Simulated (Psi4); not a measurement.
# wB97X-V/aug-cc-pVDZ run of C2H5F (SMILES CCF), part 2 of 2

Psi4 1.11.

## Step 3: The doublet anion, same level

run.py

```python
import psi4

psi4.set_memory(1600000000)
psi4.set_num_threads(1)
psi4.set_output_file('psi4.out', False)

m = psi4.geometry("""
-1 2
C     -0.431700     0.566900    -0.264600
C      0.378400    -0.599100     0.230500
F      1.663300    -0.186400     0.546500
H     -1.443900     0.237400    -0.512600
H      0.018600     0.998500    -1.160400
H     -0.500300     1.343000     0.499800
H      0.464000    -1.381500    -0.529800
H     -0.056300    -1.036000     1.134800
symmetry c1
no_reorient
no_com
""")

options = {'basis': 'aug-cc-pVDZ', 'reference': 'uks', 'puream': True, 'e_convergence': 1e-09, 'd_convergence': 1e-08, 'scf_type': 'pk', 'dft_radial_points': 99, 'dft_spherical_points': 590, 'maxiter': 100}
psi4.set_options(options)

e_tot = psi4.energy('wb97x-v')
print(f'wb97x-v energy: {e_tot:.10f} Eh')
for k, v in sorted(psi4.core.scalar_variables().items()):
    print(f'{k:45s} {v:18.10f}')
```

On the command line:

```bash
$ python run.py
```

psi4.out:

```text
Psi4 1.11 release

   => Loading Basis Set <=

    Name: AUG-CC-PVDZ
    Role: ORBITAL
    Keyword: BASIS

         ---------------------------------------------------------
                                   SCF
                              UKS Reference
                        1 Threads,   1525 MiB Core
         ---------------------------------------------------------

  ==> Geometry <==

    Molecular point group: c1
    Full point group: C1

    Geometry (in Angstrom), charge = -1, multiplicity = 2:

       Center              X                  Y                   Z               Mass
    ------------   -----------------  -----------------  -----------------  -----------------
         C           -0.431700000000     0.566900000000    -0.264600000000    12.000000000000
         C            0.378400000000    -0.599100000000     0.230500000000    12.000000000000
         F            1.663300000000    -0.186400000000     0.546500000000    18.998403162730
         H           -1.443900000000     0.237400000000    -0.512600000000     1.007825032230
         H            0.018600000000     0.998500000000    -1.160400000000     1.007825032230
         H           -0.500300000000     1.343000000000     0.499800000000     1.007825032230
         H            0.464000000000    -1.381500000000    -0.529800000000     1.007825032230
         H           -0.056300000000    -1.036000000000     1.134800000000     1.007825032230

  Running in c1 symmetry.

  Rotational constants: A =      1.17082  B =      0.23034  C =      0.20755 [cm^-1]
  Rotational constants: A =  35100.21327  B =   6905.36854  C =   6222.19091 [MHz]
  Nuclear repulsion =   79.415969119109732

  Charge       = -1
  Multiplicity = 2
  Electrons    = 27
  Nalpha       = 14
  Nbeta        = 13

  ==> Algorithm <==

  SCF Algorithm Type is PK.
  DIIS enabled.
  MOM disabled.
  Fractional occupation disabled.
  Guess Type is SAD.
  Energy threshold   = 1.00e-09
  Density threshold  = 1.00e-08
  Integral threshold = 1.00e-12

  ==> Primary Basis <==

  Basis Set: AUG-CC-PVDZ
    Blend: AUG-CC-PVDZ
    Number of shells: 52
    Number of basis functions: 114
    Number of Cartesian functions: 120
    Spherical Harmonics?: true
    Max angular momentum: 2

  ==> DFT Potential <==

   => LibXC <=

    Version 7.1.2

   => Composite Functional: WB97X-V <=

    wB97X-V Hyb-GGA Exchange-Correlation Functional

    Deriv               =              1
    GGA                 =           TRUE
    Meta                =          FALSE

    Exchange Hybrid     =           TRUE
    MP2 Hybrid          =          FALSE

   => Exchange-Correlation Functionals <=

    1.0000   wB97X-V range-separated functional

   => Exact (HF) Exchange <=

    0.8330            HF,LR [omega = 0.3000]
    0.1670               HF

   => LibXC Density Thresholds  <==

    XC_HYB_GGA_XC_WB97X_V:  1.00E-14

   => VV10 Non-Local Parameters <=

    VV10 B              =     6.0000E+00
    VV10 C              =     1.0000E-02

   => Molecular Quadrature <=

    Radial Scheme          =       TREUTLER
    Pruning Scheme         =           NONE
    Nuclear Scheme         =       TREUTLER

    Blocking Scheme        =         OCTREE
    BS radius alpha        =              1
    Pruning alpha          =              1
    Radial Points          =             99
    Spherical Points       =            590
    Total Points           =         447152
    Total Blocks           =           3179
    Max Points             =            256
    Max Functions          =            114
    Weights Tolerance      =       1.00E-15

  ==> Integral Setup <==

  Using in-core PK algorithm.
   Calculation information:
      Number of atoms:                   8
      Number of AO shells:              52
      Number of primitives:            110
      Number of atomic orbitals:       120
      Number of basis functions:       114

      Integral cutoff                 1.00e-12
      Number of threads:                 1

  Performing in-core PK
  Using 64461870 doubles for integral storage.
  We computed 949988 shell quartets total.
  Whereas there are 950131 unique shell quartets.

  Computing range-separated integrals for PK
  We computed 949988 wK shell quartets total.
  Whereas there are 950131 wK unique shell quartets.

  ==> DiskJK: Disk-Based J/K Matrices <==

    J tasked:                  Yes
    K tasked:                  Yes
    wK tasked:                 Yes
    Omega:               3.000E-01
    Memory [MiB]:             1029
    Schwarz Cutoff:          1E-12

  Cached 7.7% of DFT collocation blocks in 0.106 [GiB].

  Minimum eigenvalue in the overlap matrix is 1.5464529761E-04.
  Reciprocal condition number of the overlap matrix is 1.3652510758E-05.
    Using symmetric orthogonalization.

  ==> Pre-Iterations <==

  SCF Guess: Superposition of Atomic Densities via on-the-fly atomic UHF (no occupation information).

   -------------------------
    Irrep   Nso     Nmo
   -------------------------
     A        114     114
   -------------------------
    Total     114     114
   -------------------------

  ==> Iterations <==

                        Total Energy        Delta E     RMS |[F,P]|

   @UKS iter SAD:  -178.42242046056177   -1.78422e+02   0.00000e+00
   @UKS iter   1:  -178.53986096896244   -1.17441e-01   6.64846e-03 ADIIS/DIIS
   @UKS iter   2:  -178.58696910304639   -4.71081e-02   7.98761e-03 ADIIS/DIIS
   @UKS iter   3:  -178.97585642276624   -3.88887e-01   1.23637e-03 ADIIS/DIIS
   @UKS iter   4:  -178.98965068976915   -1.37943e-02   6.53290e-04 ADIIS/DIIS
   @UKS iter   5:  -178.99264498628361   -2.99430e-03   1.15875e-04 ADIIS/DIIS
   @UKS iter   6:  -178.99326914645729   -6.24160e-04   4.56448e-05 DIIS
   @UKS iter   7:  -178.99350412442723   -2.34978e-04   2.84173e-05 DIIS
   @UKS iter   8:  -178.99367778429837   -1.73660e-04   2.07886e-05 DIIS
   @UKS iter   9:  -178.99382376860075   -1.45984e-04   1.63125e-05 DIIS
   @UKS iter  10:  -178.99398977877664   -1.66010e-04   1.06011e-05 DIIS
   @UKS iter  11:  -178.99405263569639   -6.28569e-05   4.96001e-06 DIIS
   @UKS iter  12:  -178.99406271597172   -1.00803e-05   1.77948e-06 DIIS
   @UKS iter  13:  -178.99406434881575   -1.63284e-06   5.74152e-07 DIIS
   @UKS iter  14:  -178.99406441368575   -6.48700e-08   2.87562e-07 DIIS
   @UKS iter  15:  -178.99406442855505   -1.48693e-08   1.64512e-07 DIIS
   @UKS iter  16:  -178.99406443421358   -5.65853e-09   1.10764e-07 DIIS
   @UKS iter  17:  -178.99406443677688   -2.56330e-09   7.59707e-08 DIIS
   @UKS iter  18:  -178.99406443855594   -1.77906e-09   3.59338e-08 DIIS
   @UKS iter  19:  -178.99406443893241   -3.76474e-10   1.22141e-08 DIIS
   @UKS iter  20:  -178.99406443894978   -1.73657e-11   3.65610e-09 DIIS
  Energy and wave function converged.

  ==> Post-Iterations <==

   Electrons on quadrature grid:
      Nalpha   =   14.0001299478 ; deviation = 1.299e-04
      Nbeta    =   12.9999998922 ; deviation = -1.078e-07
      Ntotal   =   27.0001298400 ; deviation = 1.298e-04

   @Spin Contamination Metric:   1.649439873E-04
   @S^2 Expected:                7.500000000E-01
   @S^2 Observed:                7.501649440E-01
   @S   Expected:                5.000000000E-01
   @S   Observed:                5.000000000E-01

    Orbital Energies [Eh]
    ---------------------

    Alpha Occupied:

       1A    -24.638966     2A    -10.219979     3A    -10.142307
       4A     -1.196631     5A     -0.764543     6A     -0.622974
       7A     -0.482636     8A     -0.481849     9A     -0.436372
      10A     -0.375047    11A     -0.361744    12A     -0.315956
      13A     -0.304422    14A      0.029343

    Alpha Virtual:

      15A      0.131521    16A      0.133030    17A      0.146491
      18A      0.171790    19A      0.209350    20A      0.222949
      21A      0.242708    22A      0.248142    23A      0.262338
      24A      0.267576    25A      0.272612    26A      0.303075
      27A      0.349138    28A      0.361919    29A      0.376345
      30A      0.394025    31A      0.398326    32A      0.434646
      33A      0.448243    34A      0.451917    35A      0.475829
      36A      0.495877    37A      0.510450    38A      0.525672
      39A      0.529349    40A      0.537176    41A      0.569757
      42A      0.582831    43A      0.592258    44A      0.619477
      45A      0.631764    46A      0.655041    47A      0.657744
      48A      0.677929    49A      0.696527    50A      0.713886
      51A      0.715697    52A      0.732072    53A      0.739352
      54A      0.783286    55A      0.798241    56A      0.818560
      57A      0.825176    58A      0.869838    59A      0.877141
      60A      0.890717    61A      0.932056    62A      0.970383
      63A      1.019584    64A      1.030290    65A      1.115298
      66A      1.129973    67A      1.213549    68A      1.218625
      69A      1.280979    70A      1.401127    71A      1.401421
      72A      1.457041    73A      1.469990    74A      1.550552
      75A      1.562412    76A      1.622675    77A      1.647044
      78A      1.717180    79A      1.766812    80A      1.813111
      81A      1.855521    82A      1.876653    83A      1.878213
      84A      1.918194    85A      1.947210    86A      1.986747
      87A      2.045995    88A      2.052931    89A      2.134241
      90A      2.138090    91A      2.146254    92A      2.179090
      93A      2.191270    94A      2.199365    95A      2.244868
      96A      2.395842    97A      2.413735    98A      2.498011
      99A      2.571434   100A      2.581818   101A      2.662232
     102A      2.669654   103A      2.775944   104A      2.818116
     105A      2.889528   106A      2.889560   107A      3.001921
     108A      3.031020   109A      3.499597   110A      4.799564
     111A      4.807222   112A      4.887763   113A      4.909741
     114A      4.922615

    Beta Occupied:

       1A    -24.638921     2A    -10.219643     3A    -10.141856
       4A     -1.196513     5A     -0.763768     6A     -0.621589
       7A     -0.481928     8A     -0.481571     9A     -0.435533
      10A     -0.374779    11A     -0.361153    12A     -0.314842
      13A     -0.304134

    Beta Virtual:

      14A      0.164355    15A      0.176607    16A      0.178819
      17A      0.210439    18A      0.211102    19A      0.238829
      20A      0.247659    21A      0.266432    22A      0.276860
      23A      0.278297    24A      0.289246    25A      0.289693
      26A      0.319528    27A      0.354516    28A      0.367744
      29A      0.378935    30A      0.397348    31A      0.406723
      32A      0.438939    33A      0.452609    34A      0.457605
      35A      0.481401    36A      0.504585    37A      0.516250
      38A      0.533837    39A      0.534888    40A      0.544069
      41A      0.577601    42A      0.586539    43A      0.594844
      44A      0.623445    45A      0.631420    46A      0.656947
      47A      0.659191    48A      0.679444    49A      0.697148
      50A      0.713499    51A      0.716696    52A      0.731895
      53A      0.741276    54A      0.782656    55A      0.798439
      56A      0.818814    57A      0.825275    58A      0.872265
      59A      0.878919    60A      0.891535    61A      0.932364
      62A      0.971134    63A      1.019939    64A      1.031530
      65A      1.117734    66A      1.131680    67A      1.214492
      68A      1.219955    69A      1.282166    70A      1.401924
      71A      1.402850    72A      1.458168    73A      1.470573
      74A      1.551260    75A      1.563056    76A      1.622984
      77A      1.647654    78A      1.718172    79A      1.767739
      80A      1.813338    81A      1.855857    82A      1.876648
      83A      1.878934    84A      1.918676    85A      1.947456
      86A      1.987042    87A      2.045950    88A      2.053101
      89A      2.134863    90A      2.138362    91A      2.146774
      92A      2.179557    93A      2.191570    94A      2.199950
      95A      2.245108    96A      2.396385    97A      2.414314
      98A      2.497992    99A      2.571534   100A      2.581805
     101A      2.662247   102A      2.670186   103A      2.776593
     104A      2.818862   105A      2.889910   106A      2.890854
     107A      3.002642   108A      3.031560   109A      3.499920
     110A      4.799624   111A      4.807338   112A      4.887985
     113A      4.909970   114A      4.922733

    Final Occupation by Irrep:
              A
    DOCC [    13 ]
    SOCC [     1 ]
    NA   [    14 ]
    NB   [    13 ]

  @UKS Final Energy:  -178.99406443894978

   => Energetics <=

    Nuclear Repulsion Energy =             79.4159691191097323
    One-Electron Energy =                -405.4721914198145214
    Two-Electron Energy =                 163.0704402822805434
    DFT Exchange-Correlation Energy =     -16.1157430552432324
    Empirical Dispersion Energy =           0.0000000000000000
    VV10 Nonlocal Energy =                  0.1074606347177041
    Total Energy =                       -178.9940644389497777

  UHF NO Occupations:
  HONO-2 :   12  A 1.9999811
  HONO-1 :   13  A 1.9999611
  HONO-0 :   14  A 1.0000000
  LUNO+0 :   15  A 0.0000389
  LUNO+1 :   16  A 0.0000189
  LUNO+2 :   17  A 0.0000124
  LUNO+3 :   18  A 0.0000059

Computation Completed

Properties will be evaluated at   0.000000,   0.000000,   0.000000 [a0]

Properties computed using the SCF density matrix

 Multipole Moments:

 ------------------------------------------------------------------------------------
     Multipole            Electronic (a.u.)      Nuclear  (a.u.)        Total (a.u.)
 ------------------------------------------------------------------------------------

 L = 1.  Multiply by 2.5417464519 to convert [e a0] to [Debye]
 Dipole X            :        -22.8918745           24.8158835            1.9240089
 Dipole Y            :          4.3206069           -3.2302978            1.0903091
 Dipole Z            :         -7.4362841            7.8342376            0.3979535
 Magnitude           :                                                    2.2469871

 ------------------------------------------------------------------------------------

	total time  =        420 seconds =       7.00 minutes
```

The script printed:

```text
wb97x-v energy: -178.9940644389 Eh
CURRENT ENERGY                                   -178.9940644389
CURRENT REFERENCE ENERGY                         -178.9940644389
DD SOLVATION ENERGY                                 0.0000000000
DFT FUNCTIONAL TOTAL ENERGY                      -178.9940644389
DFT TOTAL ENERGY                                 -178.9940644389
DFT VV10 ENERGY                                     0.1074606347
DFT XC ENERGY                                     -16.1157430552
GRID ELECTRONS ALPHA                               14.0001299478
GRID ELECTRONS BETA                                12.9999998922
GRID ELECTRONS TOTAL                               27.0001298400
NUCLEAR REPULSION ENERGY                           79.4159691191
ONE-ELECTRON ENERGY                              -405.4721914198
PCM POLARIZATION ENERGY                             0.0000000000
PE ENERGY                                           0.0000000000
SCF ITERATION ENERGY                             -178.9940644389
SCF ITERATIONS                                     20.0000000000
SCF TOTAL ENERGY                                 -178.9940644389
TWO-ELECTRON ENERGY                               163.0704402823
XC GRID RADIAL POINTS                              99.0000000000
XC GRID SPHERICAL POINTS                          590.0000000000
XC GRID TOTAL POINTS                           447152.0000000000
```

Run time: 7 min. Hardware: 1 thread of Intel Xeon Platinum 8259CL at 2.50GHz (Skylake/Cascade Lake), shared host; peak memory 0.86 GiB.

## Step 4: Results

What follows sums up all 2 parts.

At wB97X-V/aug-cc-pVDZ:

| quantity | value |
| --- | --- |
| singlet C2H5F: total energy | -179.02492 Eh |
| singlet C2H5F: dipole moment | 1.95 D |
| singlet C2H5F: HOMO energy | -11.90 eV |
| singlet C2H5F: LUMO energy | 0.97 eV |
| singlet C2H5F: HOMO–LUMO gap | 12.87 eV |
| doublet anion: total energy | -178.99406 Eh |
| doublet anion: HOMO energy (highest over α and β) | 0.80 eV |
| doublet anion: LUMO energy (lowest over α and β) | 3.58 eV |
| doublet anion: ⟨S²⟩ | 0.750 |
| vertical electron affinity (to the doublet anion) | -0.840 eV |

In words: The anion lies 0.84 eV (81.0 kJ/mol) above the neutral: the electron isn't bound at this level, and such a value depends on the basis. At wB97X-V/aug-cc-pVDZ: Experiment gives 1.96 D for the dipole moment (NIST CCCBDB), so the computed value is within 0.01 D. The HOMO (doublet anion) lies at positive energy, 0.80 eV, from the functional's self-interaction, a short basis or an electron that isn't bound; only total energies against the neutral tell.
